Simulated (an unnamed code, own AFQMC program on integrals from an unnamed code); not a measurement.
**AlBCl (doublet): AFQMC on the coupled-cluster ladder at distance B1–Al2 = 1.938 Å, cc-pVDZ**

Aim: compute AlBCl (doublet) with auxiliary-field quantum Monte Carlo on the same integrals as coupled cluster, and set the energies side by side.

Method: cc-pVDZ, frozen cores; program: unnamed code, Gaussian basis, and an in-house AFQMC program on its integrals; all values are calculated.

The runs, in order: PBE (unrestricted); r2SCAN (unrestricted); PBE0 (unrestricted); B3LYP (unrestricted); wB97M-V (unrestricted); B2PLYP (unrestricted); CCSD(T) on UHF; CCSDT(Q) on UHF; Phaseless AFQMC, CISD trial on UHF; Phaseless AFQMC, single-determinant trial on UHF; Free-projection AFQMC, CISD trial on UHF; CCSD(T) on ROHF; CCSDT(Q) on ROHF; Phaseless AFQMC, CISD trial on ROHF; Phaseless AFQMC, single-determinant trial on ROHF; Free-projection AFQMC, CISD trial on ROHF.

5 further runs of the same task are left out: 5 that didn't finish. Runs told in other sessions of the task aren't counted.

## (1) The system

The geometry derives from a PBE0/def2-TZVP stationary point (not a proven minimum). One bond is set to the value named and the two fragments are kept rigid.

3 atoms, charge 0, spin multiplicity 2.

Atoms are counted from 1 here; the program's logs count them from 0.

Bond lengths: B1–Al2 1.938 Å, Al2–Cl3 2.113 Å. Angles: B1–Al2–Cl3 121.7°.

## (2) PBE (unrestricted)

Input file in.yaml:

```yaml
crystal:
  periodic: [false, false, false]
  atoms:
    - {symbol: B, position_ang: [0.000000, 0.651684, -2.264315]}
    - {symbol: Al, position_ang: [0.000000, -0.534240, -0.731531]}
    - {symbol: Cl, position_ang: [0.000000, 0.207861, 1.247210]}
basis:
  gaussian: {orbitals: cc-pVDZ}
magnetization: {spin_polarized: true, initial_magnetization: 1}
hamiltonian: {xc: {name: PBE}}
output: {orbitals: {seedname: orbitals}}
```

Launch:

```console
$ dft run in.yaml --threads 1 --pin off --events-out ev --progress --plain --max-ram 1382MiB
```

What it wrote:

```text
Functional definition: PBE
  name "PBE"
  cite "Perdew, Burke & Ernzerhof, Phys. Rev. Lett. 77, 3865 (1996) doi:10.1103/PhysRevLett.77.3865"
  parent pbe
  parameter kappa = 0.804
  parameter beta = 0.06672455060314922
  exchange = pbe_x(kappa = kappa, mu = beta*pi^2/3)
  correlation = pbe_c(beta = beta)
509 factors; integrals over basis functions are off by at most 5.8e-4 eV
mean field evaluation 1: about -19779.4179 eV, gradient 1.7e1 eV
mean field evaluation 2: about -19762.2194 eV, gradient 3.6e1 eV
mean field evaluation 4: about -19781.7466 eV, gradient 8.2e0 eV
mean field evaluation 8: about -19782.4886 eV, gradient 3.0e-1 eV
mean field evaluation 16: about -19782.5415 eV, gradient 1.7e-2 eV
mean field evaluation 32: about -19782.4746 eV, gradient 1.9e-1 eV
mean field evaluation 64: about -19782.2927 eV, gradient 4.0e-1 eV
mean field evaluation 96: about -19782.3795 eV, gradient 1.9e0 eV
mean field evaluation 128: about -19782.5415 eV, gradient 8.0e-6 eV
mean field -19782.54153571 eV, -726.9949923491 hartree, gradient 8.0e-6 eV, S^2 1.151009; 15 other end points of the search recorded, 0 dependent functions left out
reference -19782.54156667 eV, -726.9949934868 hartree; 18, 17 occupied and 32, 33 virtual orbitals, 509 factors
Total energy: -19782.54156667 eV, -726.9949934868 hartree
```

Run time: 7.5 s. Hardware: 1 thread of Intel Xeon 6975P-C (Granite Rapids), shared host.

From the report: ⟨S²⟩ of the determinant 1.151 (pure doublet: 0.75).

## (3) r2SCAN (unrestricted)

Edit in.yaml of step 2 so:

```diff
@@ -9,3 +9,2 @@
 magnetization: {spin_polarized: true, initial_magnetization: 1}
-hamiltonian: {xc: {name: PBE}}
-output: {orbitals: {seedname: orbitals}}
+hamiltonian: {xc: {name: r2SCAN}}
```

Same command.

What it wrote, shortened:

```text
Functional definition: r2SCAN
  name "r2SCAN"
  cite "Furness, Kaplan, Ning, Perdew & Sun, J. Phys. Chem. Lett. 11, 8208 (2020) doi:10.1021/acs.jpclett.0c02405"
  cite "Furness, Kaplan, Ning, Perdew & Sun, J. Phys. Chem. Lett. 11, 9248 (2020) doi:10.1021/acs.jpclett.0c03077"
  parent r2scan
[...]
509 factors; integrals over basis functions are off by at most 5.8e-4 eV
[...]
mean field -19790.59503749 eV, -727.2909530808 hartree, gradient 2.4e-6 eV, S^2 1.420587; 13 other end points of the search recorded, 0 dependent functions left out
reference -19790.59504922 eV, -727.2909535118 hartree; 18, 17 occupied and 32, 33 virtual orbitals, 509 factors
Total energy: -19790.59504922 eV, -727.2909535118 hartree
```

It took 16 s on 1 thread of Intel Xeon 6975P-C (Granite Rapids), shared host.

From the report: ⟨S²⟩ of the determinant 1.421 (pure doublet: 0.75). The determinant of r2SCAN (⟨S²⟩ 1.42) is far from a pure spin state, so its energy mixes those of several spin states; that is harmless only where they are near-degenerate.

## (4) PBE0 (unrestricted)

Edit in.yaml of step 3 so:

```diff
@@ -9,2 +9,3 @@
 magnetization: {spin_polarized: true, initial_magnetization: 1}
-hamiltonian: {xc: {name: r2SCAN}}
+hamiltonian: {xc: {name: PBE0}}
+output: {orbitals: {seedname: orbitals}}
```

The command is unchanged.

What it wrote, shortened:

```text
Functional definition: PBE0
  name "PBE0"
  cite "Adamo & Barone, J. Chem. Phys. 110, 6158 (1999) doi:10.1063/1.478522"
  cite "Perdew, Burke & Ernzerhof, Phys. Rev. Lett. 77, 3865 (1996) doi:10.1103/PhysRevLett.77.3865"
  parent pbe
[...]
509 factors; integrals over basis functions are off by at most 5.8e-4 eV
[...]
mean field -19784.29668057 eV, -727.0594927329 hartree, gradient 7.2e-6 eV, S^2 1.341768; 6 other end points of the search recorded, 0 dependent functions left out
reference -19784.29670405 eV, -727.0594935960 hartree; 18, 17 occupied and 32, 33 virtual orbitals, 509 factors
Total energy: -19784.29670405 eV, -727.0594935960 hartree
```

Wall time 6 s (1 thread of Intel Xeon 6975P-C (Granite Rapids), shared host).

From the report: ⟨S²⟩ of the determinant 1.342 (pure doublet: 0.75). The determinant of PBE0 (⟨S²⟩ 1.34) is far from a pure spin state, so its energy mixes those of several spin states; that is harmless only where they are near-degenerate.

## (5) B3LYP (unrestricted)

Edit in.yaml of step 4 so:

```diff
@@ -9,3 +9,2 @@
 magnetization: {spin_polarized: true, initial_magnetization: 1}
-hamiltonian: {xc: {name: PBE0}}
-output: {orbitals: {seedname: orbitals}}
+hamiltonian: {xc: {name: B3LYP}}
```

Same command.

What it wrote, shortened:

```text
Functional definition: B3LYP
  name "B3LYP"
  cite "Stephens, Devlin, Chabalowski & Frisch, J. Phys. Chem. 98, 11623 (1994) doi:10.1021/j100096a001"
  cite "Becke, Phys. Rev. A 38, 3098 (1988) doi:10.1103/PhysRevA.38.3098"
  cite "Lee, Yang & Parr, Phys. Rev. B 37, 785 (1988) doi:10.1103/PhysRevB.37.785"
  cite "Vosko, Wilk & Nusair, Can. J. Phys. 58, 1200 (1980) doi:10.1139/p80-159"
[...]
509 factors; integrals over basis functions are off by at most 5.8e-4 eV
[...]
mean field -19793.44388126 eV, -727.3956461582 hartree, gradient 9.7e-6 eV, S^2 1.180844; 6 other end points of the search recorded, 0 dependent functions left out
reference -19793.44407996 eV, -727.3956534604 hartree; 18, 17 occupied and 32, 33 virtual orbitals, 509 factors
Total energy: -19793.44407996 eV, -727.3956534604 hartree
```

It took 6.5 s on 1 thread of Intel Xeon 6975P-C (Granite Rapids), shared host.

From the report: ⟨S²⟩ of the determinant 1.181 (pure doublet: 0.75).

## (6) wB97M-V (unrestricted)

Edit in.yaml of step 5 so:

```diff
@@ -9,2 +9,3 @@
 magnetization: {spin_polarized: true, initial_magnetization: 1}
-hamiltonian: {xc: {name: B3LYP}}
+hamiltonian: {xc: {name: wB97M-V}}
+output: {orbitals: {seedname: orbitals}}
```

Same command.

What it wrote, shortened:

```text
Functional definition: wB97M-V
  name "wB97M-V"
  cite "Mardirossian & Head-Gordon, J. Chem. Phys. 144, 214110 (2016) doi:10.1063/1.4952647"
  cite "Becke, J. Chem. Phys. 107, 8554 (1997) doi:10.1063/1.475007"
  cite "Vydrov & Van Voorhis, J. Chem. Phys. 133, 244103 (2010) doi:10.1063/1.3521275"
  # Of w^i u^j: cxij and so on, Table III.
[...]
  gx(w, u) = 1 - cx + cx01*u + cx10*w
  gss(w, u) = css00 + css04*u^4 + css10*w + css20*w^2 + css43*w^4*u^3
  gos(w, u) = cos00 + cos10*w + (cos20 + cos21*u)*w^2 + (cos60 + cos61*u)*w^6
[...]
      + integral(e_c_pw_mod_opposite_spin*gos(b97_w_opposite, b97_u_opposite)) + vv10(b, c)
509 factors; integrals over basis functions are off by at most 5.8e-4 eV
151 factors; integrals over basis functions are off by at most 1.6e-5 eV
[...]
mean field -19791.05185091 eV, -727.3077406643 hartree, gradient 6.1e-6 eV, S^2 1.119026; 5 other end points of the search recorded, 0 dependent functions left out
reference -19791.05188563 eV, -727.3077419403 hartree; 18, 17 occupied and 32, 33 virtual orbitals, 509 factors
Total energy: -19791.05188563 eV, -727.3077419403 hartree
```

Run time: 11 s. Hardware: 1 thread of Intel Xeon 6975P-C (Granite Rapids), shared host.

From the report: ⟨S²⟩ of the determinant 1.119 (pure doublet: 0.75).

## (7) B2PLYP (unrestricted)

Edit in.yaml of step 6 so:

```diff
@@ -9,3 +9,3 @@
 magnetization: {spin_polarized: true, initial_magnetization: 1}
-hamiltonian: {xc: {name: wB97M-V}}
-output: {orbitals: {seedname: orbitals}}
+hamiltonian: {xc: {name: B2PLYP}}
+correlation: {electrons: outside_noble_gas}
```

The command is unchanged.

What it wrote, shortened:

```text
Functional definition: B2PLYP
  name "B2PLYP"
  cite "Grimme, J. Chem. Phys. 124, 034108 (2006) doi:10.1063/1.2148954"
  cite "Becke, Phys. Rev. A 38, 3098 (1988) doi:10.1103/PhysRevA.38.3098"
  cite "Lee, Yang & Parr, Phys. Rev. B 37, 785 (1988) doi:10.1103/PhysRevB.37.785"
[...]
509 factors; integrals over basis functions are off by at most 5.8e-4 eV
[...]
mean field -19782.36376012 eV, -726.9884592165 hartree, gradient 2.8e-6 eV, S^2 1.457425; 11 other end points of the search recorded, 0 dependent functions left out
11 core orbitals not correlated: weight in the atoms' cores, before any rotation towards them, 1.000 or more for the frozen orbitals, at most 0.000 for the correlated occupied ones
reference -19782.36388654 eV, -726.9884638625 hartree; 7, 6 occupied and 32, 33 virtual orbitals, 509 factors
second order -7.38592720 eV of doubles, -0.00000000 eV of singles
Total energy: -19784.35808688 eV, -727.0617493734 hartree
```

Run time: 8.5 s. Hardware: 1 thread of Intel Xeon 6975P-C (Granite Rapids), shared host.

From the report: ⟨S²⟩ of the determinant 1.457 (pure doublet: 0.75). The determinant of B2PLYP (⟨S²⟩ 1.46) is far from a pure spin state, so its energy mixes those of several spin states; that is harmless only where they are near-degenerate.

## (8) CCSD(T) on UHF

Edit in.yaml of step 7 so:

```diff
@@ -9,3 +9,2 @@
 magnetization: {spin_polarized: true, initial_magnetization: 1}
-hamiltonian: {xc: {name: B2PLYP}}
-correlation: {electrons: outside_noble_gas}
+correlation: {method: ccsd_t, electrons: outside_noble_gas, hamiltonian_folder: ham}
```

Launched as before.

What it wrote, shortened:

```text
Functional definition: HF
  name "HF"
  cite "Fock, Z. Phys. 61, 126 (1930) doi:10.1007/BF01340294"
  parent pbe
[...]
509 factors; integrals over basis functions are off by at most 5.8e-4 eV
[...]
mean field -19756.18993944 eV, -726.0265890480 hartree, gradient 3.7e-6 eV, S^2 1.649845; 28 other end points of the search recorded, 0 dependent functions left out
determinant -19756.18993944 eV, -726.0265890480 hartree, with singles and doubles -19762.87171592 eV, -726.2721398045 hartree
determinant -19755.85719381 eV, -726.0143608716 hartree, with singles and doubles -19762.61010079 eV, -726.2625256260 hartree
determinant -19755.84083421 eV, -726.0137596673 hartree, with singles and doubles -19762.73319061 eV, -726.2670490932 hartree
determinant -19755.65960160 eV, -726.0070994917 hartree, with singles and doubles -19762.59300699 eV, -726.2618974401 hartree
[...]
determinant -19755.14352197 eV, -725.9881339153 hartree, with singles and doubles -19762.75220675 eV, -726.2677479235 hartree
determinant -19755.05536678 eV, -725.9848942719 hartree, with singles and doubles -19762.89883441 eV, -726.2731363906 hartree
determinant -19755.05536678 eV, -725.9848942719 hartree, with singles and doubles -19762.90988292 eV, -726.2735424157 hartree
11 core orbitals not correlated: weight in the atoms' cores, before any rotation towards them, 1.000 or more for the frozen orbitals, at most 0.000 for the correlated occupied ones
reference -19756.18993944 eV, -726.0265890480 hartree; 7, 6 occupied and 32, 33 virtual orbitals, 509 factors
second order -5.61406388 eV of doubles, -0.00000000 eV of singles
cycle   1  -6.73070200 eV  change    4.1e-6 eV  update   4.8e-6
[...]
cycle   4  -6.73068212 eV  change    3.3e-6 eV  update   2.3e-6
perturbative correction -0.23737741 eV, -0.0087234588 hartree
Total energy: -19763.15799897 eV, -726.2826605125 hartree
```

It took 26 s on 1 thread of Intel Xeon 6975P-C (Granite Rapids), shared host.

From the report: ⟨S²⟩ of the determinant 1.650 (pure doublet: 0.75); correlation -6.9681 eV; T1 0.059; largest double amplitude 0.14. The determinant of CCSD(T) (⟨S²⟩ 1.65) is far from a pure spin state, so its energy mixes those of several spin states; high orders of coupled cluster remove much of that, low ones don't.

This run also writes the integrals to the folder ham.

## (9) CCSDT(Q) on UHF

Edit in.yaml of step 8 so:

```diff
@@ -9,2 +9,2 @@
 magnetization: {spin_polarized: true, initial_magnetization: 1}
-correlation: {method: ccsd_t, electrons: outside_noble_gas, hamiltonian_folder: ham}
+correlation: {method: ccsdt_q, electrons: outside_noble_gas}
```

The command is unchanged.

What it wrote, shortened:

```text
Functional definition: HF
  name "HF"
  cite "Fock, Z. Phys. 61, 126 (1930) doi:10.1007/BF01340294"
  parent pbe
[...]
945 factors; integrals over basis functions are off by at most 1.5e-7 eV
[...]
mean field -19756.19001988 eV, -726.0265920040 hartree, gradient 3.4e-6 eV, S^2 1.649846; 28 other end points of the search recorded, 0 dependent functions left out
determinant -19756.19001988 eV, -726.0265920040 hartree, with singles and doubles -19762.87180624 eV, -726.2721431238 hartree
determinant -19755.85727377 eV, -726.0143638099 hartree, with singles and doubles -19762.61018887 eV, -726.2625288626 hartree
determinant -19755.84091577 eV, -726.0137626647 hartree, with singles and doubles -19762.73328016 eV, -726.2670523842 hartree
determinant -19755.65967778 eV, -726.0071022914 hartree, with singles and doubles -19762.59309403 eV, -726.2619006390 hartree
[...]
determinant -19755.14359439 eV, -725.9881365767 hartree, with singles and doubles -19762.75229760 eV, -726.2677512622 hartree
determinant -19755.05543932 eV, -725.9848969373 hartree, with singles and doubles -19762.89892521 eV, -726.2731397275 hartree
determinant -19755.05543932 eV, -725.9848969373 hartree, with singles and doubles -19762.90997350 eV, -726.2735457448 hartree
11 core orbitals not correlated: weight in the atoms' cores, before any rotation towards them, 1.000 or more for the frozen orbitals, at most 0.000 for the correlated occupied ones
reference -19756.19001988 eV, -726.0265920040 hartree; 7, 6 occupied and 32, 33 virtual orbitals, 945 factors
second order -5.61407770 eV of doubles, -0.00000000 eV of singles
cycle   1  -6.23237309 eV  change   -6.2e-1 eV  update   9.0e-2
[...]
cycle  69  -7.09710311 eV  change   -2.4e-7 eV  update   1.9e-7
perturbative correction -0.03752310 eV, -0.0013789484 hartree
Total energy: -19763.32464609 eV, -726.2887846812 hartree
```

Wall time 87 s (1 thread of Intel Xeon 6975P-C (Granite Rapids), shared host); peak memory 0.5 GiB.

From the report: ⟨S²⟩ of the determinant 1.650 (pure doublet: 0.75); correlation -7.1346 eV; T1 0.096; largest double amplitude 0.28. The determinant of CCSDT(Q) (⟨S²⟩ 1.65) is far from a pure spin state, so its energy mixes those of several spin states; high orders of coupled cluster remove much of that, low ones don't.

## (10) Phaseless AFQMC, CISD trial on UHF

It reads the integrals that the CCSD(T) run on this determinant wrote.

Launch:

```console
$ afqmc ham --method phaseless --trial cisd --walkers 60 --populations 1 --least-time 40 --time-step 0.005 --steps-per-block 50 --equilibration-blocks 28 --max-blocks 300 --target-error 0.00043 --factor-cut 1e-05 --start spin_pure --seed 3796 --release-times 0.24,0.51,0.99,1.62,2.4 --release-step 0.03 --release-every 4 --taylor-order 6
```

What it wrote:

```text
orbitals 39  electrons 7 6  factors 291 of 509
reference energy -726.02658905 Eh
CCSD correlation -0.24734751 Eh in 28 cycles, weight of the determinant in the CISD state 0.7612
energy of the start -726.219450 Eh
 block  time / (1/Eh)  mean weight  energy / Eh
     1     0.250  1.0016  -726.241266
     2     0.500  1.0009  -726.254845
     3     0.750  1.0014  -726.267928
     4     1.000  1.0002  -726.270067
     5     1.250  0.9990  -726.270148
     6     1.500  0.9990  -726.280982
     7     1.750  0.9985  -726.278305
     8     2.000  1.0020  -726.276409
     9     2.250  1.0002  -726.280783
    10     2.500  1.0010  -726.270882
    17     4.250  1.0002  -726.299694
    25     6.250  0.9992  -726.290245
    33     8.250  1.0016  -726.282990
    41    10.250  1.0015  -726.294093
    49    12.250  1.0043  -726.291564
    57    14.250  0.9993  -726.286289
    65    16.250  0.9986  -726.288434
    73    18.250  1.0023  -726.274268
    81    20.250  0.9982  -726.289647
    89    22.250  1.0002  -726.290130
    97    24.250  1.0029  -726.295227
   105    26.250  0.9995  -726.282863
   113    28.250  0.9990  -726.282710
   121    30.250  1.0006  -726.289084
   129    32.250  1.0028  -726.288958
   137    34.250  1.0032  -726.294477
   145    36.250  1.0006  -726.297380
   153    38.250  0.9985  -726.277791
   161    40.250  0.9996  -726.302538
   169    42.250  0.9987  -726.305661
   177    44.250  1.0016  -726.290271
   185    46.250  0.9995  -726.280221
   193    48.250  1.0008  -726.297862
   201    50.250  0.9982  -726.281559
   209    52.250  0.9999  -726.285562
   217    54.250  1.0020  -726.283650
   225    56.250  1.0026  -726.287981
   233    58.250  1.0003  -726.290629
   241    60.250  0.9996  -726.287086
   249    62.250  0.9979  -726.286984
   257    64.250  0.9978  -726.295746
   265    66.250  1.0007  -726.277167
   273    68.250  1.0027  -726.290413
   281    70.250  1.0001  -726.286433
   289    72.250  0.9999  -726.286693
   297    74.250  1.0004  -726.284716
   305    76.250  1.0007  -726.286855
   313    78.250  1.0007  -726.285959
   321    80.250  0.9989  -726.287213
blocks merged  error / Eh  count
     1  0.000486  300
     2  0.000599  150
     4  0.000716  75
     8  0.000776  37
    16  0.000747  18
    32  0.000960  9
released: time / (1/Eh)  energy / Eh  error  mean overlap
  0.24  -726.287055  0.000995  1.0081
  0.51  -726.287535  0.001097  1.0032
  0.99  -726.288303  0.001048  1.0016
  1.62  -726.286711  0.001470  1.0187
  2.40  -726.287026  0.001713  0.9918
energy -726.287666 +/- 0.000776 Eh
```

Energy -19763.2942 ± 0.0211 eV. Caveats: constraint bias not in the error; error above the target.

## (11) Phaseless AFQMC, single-determinant trial on UHF

It reads the integrals that the CCSD(T) run on this determinant wrote.

Launch:

```console
$ afqmc ham --method phaseless --trial hf --walkers 120 --populations 1 --least-time 40 --time-step 0.005 --steps-per-block 20 --equilibration-blocks 112 --max-blocks 600 --target-error 0.00129 --factor-cut 1e-05 --start spin_pure --seed 8771 --taylor-order 6
```

What it wrote:

```text
orbitals 39  electrons 7 6  factors 291 of 509
reference energy -726.02658905 Eh
CCSD correlation -0.24734751 Eh in 28 cycles, weight of the determinant in the CISD state 0.7612
energy of the start -726.032875 Eh
 block  time / (1/Eh)  mean weight  energy / Eh
     1     0.100  0.9997  -726.080166
     2     0.200  1.0003  -726.125092
     3     0.300  1.0007  -726.159342
     4     0.400  1.0040  -726.179868
     5     0.500  1.0003  -726.193546
     6     0.600  1.0002  -726.211537
     7     0.700  1.0007  -726.222596
     8     0.800  1.0014  -726.226005
     9     0.900  0.9998  -726.237799
    10     1.000  1.0006  -726.260686
    18     1.800  0.9994  -726.282212
    35     3.500  1.0012  -726.321717
    52     5.200  1.0005  -726.301580
    69     6.900  0.9991  -726.293256
    86     8.600  0.9998  -726.296454
   103    10.300  0.9999  -726.307188
   120    12.000  1.0014  -726.287716
   137    13.700  1.0004  -726.303924
   154    15.400  1.0004  -726.291482
   171    17.100  0.9993  -726.297129
   188    18.800  0.9997  -726.308048
   205    20.500  0.9994  -726.298331
   222    22.200  1.0009  -726.276372
   239    23.900  1.0021  -726.276374
   256    25.600  1.0014  -726.297932
   273    27.300  1.0000  -726.318180
   290    29.000  0.9987  -726.304784
   307    30.700  1.0000  -726.311393
   324    32.400  0.9996  -726.274502
   341    34.100  0.9995  -726.303648
   358    35.800  1.0010  -726.269579
   375    37.500  1.0001  -726.276742
   392    39.200  1.0000  -726.256185
   409    40.900  0.9993  -726.279058
   426    42.600  0.9989  -726.264657
   443    44.300  1.0014  -726.283261
   460    46.000  1.0005  -726.288356
   477    47.700  0.9996  -726.296815
   494    49.400  0.9973  -726.307272
   511    51.100  0.9986  -726.288280
   528    52.800  0.9993  -726.283694
   545    54.500  0.9998  -726.296152
   562    56.200  1.0008  -726.311766
   579    57.900  1.0006  -726.273240
   596    59.600  0.9994  -726.295532
   613    61.300  1.0003  -726.312939
   630    63.000  0.9994  -726.273974
   647    64.700  0.9988  -726.291058
   664    66.400  0.9997  -726.271993
   681    68.100  0.9988  -726.264811
   698    69.800  0.9998  -726.291026
blocks merged  error / Eh  count
     1  0.000768  600
     2  0.001019  300
     4  0.001349  150
     8  0.001740  75
    16  0.002075  37
    32  0.002103  18
    64  0.001998  9
energy -726.289792 +/- 0.002103 Eh
```

Energy -19763.3521 ± 0.0572 eV. Caveats: constraint bias not in the error; error above the target.

(Continued in part 2 of 2.)
